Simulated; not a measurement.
# AlB− (quartet): one geometry, many settings at distance B1–Al2 = 2.064 Å

What do other methods and options give for AlB− (quartet) at this geometry, and how long do they take?

The runs use an electronic-structure code, Gaussian basis; the settings change from run to run.

20 further runs of the same task are left out: 2 for a mislabelled method, 16 that didn't finish, 2 set aside as unsound or not needed.

**1. The geometry**

The geometry derives from a PBE0/def2-TZVPD stationary point (not a proven minimum). One bond is set to the value named and the two fragments are kept rigid.

2 atoms, charge -1, spin multiplicity 4.

Atoms are counted from 1 here; the program's logs count them from 0.

Bond lengths: B1–Al2 2.064 Å.

Geometry (Å):

```
B     0.00000    0.00000    0.00000
Al    0.00000    0.00000    2.06430
```

**2. CCSDT on ROHF/aug-cc-pVDZ**

The input, in.yaml:

```yaml
crystal:
  periodic: [false, false, false]
  atoms:
    - {symbol: B, position_ang: [0.000000, 0.000000, 0.000000]}
    - {symbol: Al, position_ang: [0.000000, 0.000000, 2.064300]}
basis:
  gaussian: {orbitals: aug-cc-pVDZ}
total_charge: -1
magnetization: {spin_polarized: false, initial_magnetization: 3}
correlation: {method: ccsdt, electrons: outside_noble_gas}
accuracy: high
scf: {lower_state_search: off}
```

Started as:

```console
$ dft run in.yaml --threads 1 --pin off --events-out ev --progress --plain --max-ram 2393MiB
```

Log, shortened:

```text
Functional definition: HF
  name "HF"
  cite "Fock, Z. Phys. 61, 126 (1930) doi:10.1007/BF01340294"
  parent pbe
[...]
877 factors; integrals over basis functions are off by at most 2.9e-9 eV
[...]
mean field -7251.39803152 eV, -266.4839624843 hartree, gradient 3.5e-8 eV, S^2 3.750000; 0 other end points of the search recorded, 0 dependent functions left out
6 core orbitals not correlated: weight in the atoms' cores, before any rotation towards them, 1.000 or more for the frozen orbitals, at most 0.000 for the correlated occupied ones
reference -7251.39803152 eV, -266.4839624843 hartree; 5, 2 occupied and 39, 42 virtual orbitals, 877 factors
second order -2.94651903 eV of doubles, -0.02224203 eV of singles
cycle   1  -3.48374092 eV  change   -5.1e-1 eV  update   1.0e-1
[...]
cycle  36  -4.08749380 eV  change  -5.0e-10 eV  update  6.0e-10
Total energy: -7255.48552532 eV, -266.6341751107 hartree
Checks for a lower state left out: stability, starts, cluster_reference, orbital_swaps, neighbouring_geometries, increment
```

It took 17 s on 1 thread of Arm Neoverse V1, shared host.

From the report: correlation -4.0875 eV; T1 0.069; largest double amplitude 0.07.

**3. BCCD(T) on ROHF/def2-SVPD**

The input, in.yaml:

```yaml
crystal:
  periodic: [false, false, false]
  atoms:
    - {symbol: B, position_ang: [0.000000, 0.000000, 0.000000]}
    - {symbol: Al, position_ang: [0.000000, 0.000000, 2.064300]}
basis:
  gaussian: {orbitals: def2-SVPD}
total_charge: -1
magnetization: {spin_polarized: false, initial_magnetization: 3}
correlation: {method: bccd_t, electrons: outside_noble_gas, diis_vectors: 2}
accuracy: high
scf: {lower_state_search: off}
output: {forces: true}
```

Same command.

Log, shortened:

```text
Functional definition: HF
  name "HF"
  cite "Fock, Z. Phys. 61, 126 (1930) doi:10.1007/BF01340294"
  parent pbe
[...]
766 factors; integrals over basis functions are off by at most 3.5e-9 eV
[...]
mean field -7248.45684632 eV, -266.3758759218 hartree, gradient 4.4e-8 eV, S^2 3.750000; 0 other end points of the search recorded, 0 dependent functions left out
6 core orbitals not correlated: weight in the atoms' cores, before any rotation towards them, 1.000 or more for the frozen orbitals, at most 0.000 for the correlated occupied ones
reference -7248.45684632 eV, -266.3758759218 hartree; 5, 2 occupied and 33, 36 virtual orbitals, 766 factors
second order -2.86690978 eV of doubles, -0.02132312 eV of singles
cycle   1  -3.40871237 eV  change   -5.2e-1 eV  update   8.8e-2
[...]
cycle  51  -3.69273782 eV  change  -4.9e-11 eV  update  3.2e-10
perturbative correction -0.23899390 eV, -0.0087828639 hartree
[...]
Total energy: -7252.38857805 eV, -266.5203643976 hartree
Atom 0 at     0.000000     0.000000     0.000000 Å, force     0.000000    -0.000000    -0.070899 eV/Å
Atom 1 at     0.000000     0.000000     2.064300 Å, force    -0.000000     0.000000     0.070899 eV/Å
Dipole moment:     0.000000     0.000000     0.427254 e Å
Checks for a lower state left out: starts, cluster_reference, orbital_swaps, neighbouring_geometries, increment
```

Run time: 7 s. Hardware: 1 thread of Arm Neoverse V1, shared host.

From the report: correlation -3.9317 eV; largest double amplitude 0.07.

**4. CCSD(T) on UHF/cc-pVDZ**

The input, in.yaml:

```yaml
crystal:
  periodic: [false, false, false]
  atoms:
    - {symbol: B, position_ang: [0.000000, 0.000000, 0.000000]}
    - {symbol: Al, position_ang: [0.000000, 0.000000, 2.064300]}
basis:
  gaussian: {orbitals: cc-pVDZ}
total_charge: -1
magnetization: {spin_polarized: true, initial_magnetization: 3}
correlation: {method: ccsd_t, electrons: outside_noble_gas}
```

Same command.

Log, shortened:

```text
Functional definition: HF
  name "HF"
  cite "Fock, Z. Phys. 61, 126 (1930) doi:10.1007/BF01340294"
  parent pbe
[...]
315 factors; integrals over basis functions are off by at most 8.5e-4 eV
[...]
mean field -7251.20888711 eV, -266.4770115552 hartree, gradient 2.0e-6 eV, S^2 3.754845; 12 other end points of the search recorded, 0 dependent functions left out
determinant -7251.20888711 eV, -266.4770115552 hartree, with singles and doubles -7254.83238836 eV, -266.6101727704 hartree
determinant -7249.30225929 eV, -266.4069442752 hartree, with singles and doubles -7252.56329510 eV, -266.5267851311 hartree
determinant -7249.17154947 eV, -266.4021407782 hartree, with singles and doubles -7252.48357517 eV, -266.5238554777 hartree
determinant -7249.14196663 eV, -266.4010536288 hartree, with singles and doubles -7252.40977388 eV, -266.5211433302 hartree
determinant -7248.83329643 eV, -266.3897102081 hartree, with singles and doubles -7252.63127783 eV, -266.5292834500 hartree
determinant -7248.27290374 eV, -266.3691161566 hartree, with singles and doubles -7251.15078345 eV, -266.4748762853 hartree
determinant -7248.00991156 eV, -266.3594513723 hartree, with singles and doubles -7251.96176862 eV, -266.5046794405 hartree
6 core orbitals not correlated: weight in the atoms' cores, before any rotation towards them, 1.000 or more for the frozen orbitals, at most 0.000 for the correlated occupied ones
reference -7251.20888711 eV, -266.4770115552 hartree; 5, 2 occupied and 21, 24 virtual orbitals, 315 factors
second order -2.78530929 eV of doubles, -0.00000000 eV of singles
cycle   1  -3.62299838 eV  change    5.0e-4 eV  update   2.0e-3
[...]
cycle   8  -3.62426516 eV  change    7.8e-6 eV  update   5.3e-6
perturbative correction -0.19127718 eV, -0.0070293065 hartree
Total energy: -7255.02442944 eV, -266.6172301499 hartree
```

It took 1.2 s on 1 thread of Arm Neoverse V1, shared host.

From the report: ⟨S²⟩ of the determinant 3.755 (pure quartet: 3.75); correlation -3.8155 eV; T1 0.052; largest double amplitude 0.09.

**5. CCSDT(Q)/B on ROHF/def2-SVP**

The input, in.yaml:

```yaml
crystal:
  periodic: [false, false, false]
  atoms:
    - {symbol: B, position_ang: [0.000000, 0.000000, 0.000000]}
    - {symbol: Al, position_ang: [0.000000, 0.000000, 2.064300]}
basis:
  gaussian: {orbitals: def2-SVP}
total_charge: -1
magnetization: {spin_polarized: false, initial_magnetization: 3}
correlation: {method: ccsdt_q_b, electrons: valence}
```

The command is unchanged.

Log, shortened:

```text
Functional definition: HF
  name "HF"
  cite "Fock, Z. Phys. 61, 126 (1930) doi:10.1007/BF01340294"
  parent pbe
[...]
508 factors; integrals over basis functions are off by at most 1.5e-7 eV
[...]
mean field -7248.34314293 eV, -266.3716973991 hartree, gradient 2.1e-6 eV, S^2 3.750000; 12 other end points of the search recorded, 0 dependent functions left out
[...]
determinant -7248.34314293 eV, -266.3716973991 hartree, with singles and doubles -7251.78437494 eV, -266.4981603431 hartree
determinant -7246.09844252 eV, -266.2892061805 hartree, with singles and doubles -7249.29752918 eV, -266.4067704472 hartree
determinant -7245.90961815 eV, -266.2822670129 hartree, with singles and doubles -7249.63840802 eV, -266.4192975131 hartree
determinant -7245.67234276 eV, -266.2735473033 hartree, with singles and doubles -7249.39938259 eV, -266.4105134908 hartree
determinant -7245.06917055 eV, -266.2513811333 hartree, with singles and doubles -7248.86746059 eV, -266.3909657179 hartree
determinant -7244.88966783 eV, -266.2447845300 hartree, with singles and doubles -7249.12452969 eV, -266.4004128330 hartree
6 core orbitals not correlated: weight in the atoms' cores, before any rotation towards them, 1.000 or more for the frozen orbitals, at most 0.000 for the correlated occupied ones
reference -7248.34314293 eV, -266.3716973991 hartree; 5, 2 occupied and 21, 24 virtual orbitals, 508 factors
second order -2.63403759 eV of doubles, -0.01558714 eV of singles
cycle   1  -3.12183427 eV  change   -4.7e-1 eV  update   9.4e-2
[...]
cycle  21  -3.67769056 eV  change    1.2e-7 eV  update   1.0e-7
perturbative correction -0.01396660 eV, -0.0005132631 hartree
Total energy: -7252.03480009 eV, -266.5073632975 hartree
```

Run time: 5.5 s. Hardware: 1 thread of Arm Neoverse V1, shared host.

From the report: correlation -3.6917 eV; T1 0.068; largest double amplitude 0.12.

**6. CCSD(T) on UHF/aug-cc-pVDZ**

The input, in.yaml:

```yaml
crystal:
  periodic: [false, false, false]
  atoms:
    - {symbol: B, position_ang: [0.000000, 0.000000, 0.000000]}
    - {symbol: Al, position_ang: [0.000000, 0.000000, 2.064300]}
basis:
  gaussian: {orbitals: aug-cc-pVDZ}
total_charge: -1
magnetization: {spin_polarized: true, initial_magnetization: 3}
correlation: {method: ccsd_t, electrons: valence}
scf: {lower_state_search: full}
```

The command is unchanged.

Log, shortened:

```text
Functional definition: HF
  name "HF"
  cite "Fock, Z. Phys. 61, 126 (1930) doi:10.1007/BF01340294"
  parent pbe
[...]
503 factors; integrals over basis functions are off by at most 6.3e-4 eV
[...]
mean field -7251.43582769 eV, -266.4853514679 hartree, gradient 1.7e-6 eV, S^2 3.760291; 27 other end points of the search recorded, 0 dependent functions left out
determinant -7251.43582769 eV, -266.4853514679 hartree, with singles and doubles -7255.19597666 eV, -266.6235343937 hartree
determinant -7249.70277900 eV, -266.4216631032 hartree, with singles and doubles -7253.09007844 eV, -266.5461440617 hartree
determinant -7249.70131113 eV, -266.4216091599 hartree, with singles and doubles -7253.09283391 eV, -266.5462453232 hartree
determinant -7249.59014380 eV, -266.4175238360 hartree, with singles and doubles -7253.01550325 eV, -266.5434034740 hartree
[...]
determinant -7248.72591443 eV, -266.3857639923 hartree, with singles and doubles -7251.68441177 eV, -266.4944867643 hartree
determinant -7248.59611061 eV, -266.3809937902 hartree, with singles and doubles -7252.07772129 eV, -266.5089406226 hartree
determinant -7248.32611467 eV, -266.3710716223 hartree, with singles and doubles -7251.54128790 eV, -266.4892270591 hartree
6 core orbitals not correlated: weight in the atoms' cores, before any rotation towards them, 1.000 or more for the frozen orbitals, at most 0.000 for the correlated occupied ones
reference -7251.43582769 eV, -266.4853514679 hartree; 5, 2 occupied and 39, 42 virtual orbitals, 503 factors
second order -2.93385339 eV of doubles, -0.00000000 eV of singles
cycle   1  -3.75999498 eV  change    1.5e-4 eV  update   2.8e-3
[...]
cycle   9  -3.76273902 eV  change    2.0e-6 eV  update   4.6e-6
perturbative correction -0.22638424 eV, -0.0083194675 hartree
Total energy: -7255.42495096 eV, -266.6319490440 hartree
```

Run time: 8.5 s. Hardware: 1 thread of Arm Neoverse V1, shared host.

From the report: ⟨S²⟩ of the determinant 3.760 (pure quartet: 3.75); correlation -3.9891 eV; T1 0.054; largest double amplitude 0.06.

**7. The runs in one table**

```csv
level,correlated,functions,energy (eV),time
CCSDT on ROHF/aug-cc-pVDZ,outside noble gas,50,-7255.4855,17 s
BCCD(T) on ROHF/def2-SVPD,outside noble gas,44,-7252.3886,7 s
CCSD(T) on UHF/cc-pVDZ,outside noble gas,32,-7255.0244,1.2 s
CCSDT(Q)/B on ROHF/def2-SVP,valence,32,-7252.0348,5.5 s
CCSD(T) on UHF/aug-cc-pVDZ,valence,50,-7255.4250,8.5 s
```

**8. Results**

```
quantity                            value
    runs                                5
quickest    CCSD(T) on UHF/cc-pVDZ, 1.2 s
 slowest  CCSDT on ROHF/aug-cc-pVDZ, 17 s
```

In words: Total energies in different bases, with other cores or another treatment of relativity can't be set against each other. CCSDT on ROHF/aug-cc-pVDZ took 13 times as long as CCSD(T) on UHF/cc-pVDZ; the jobs differ in more than the method.
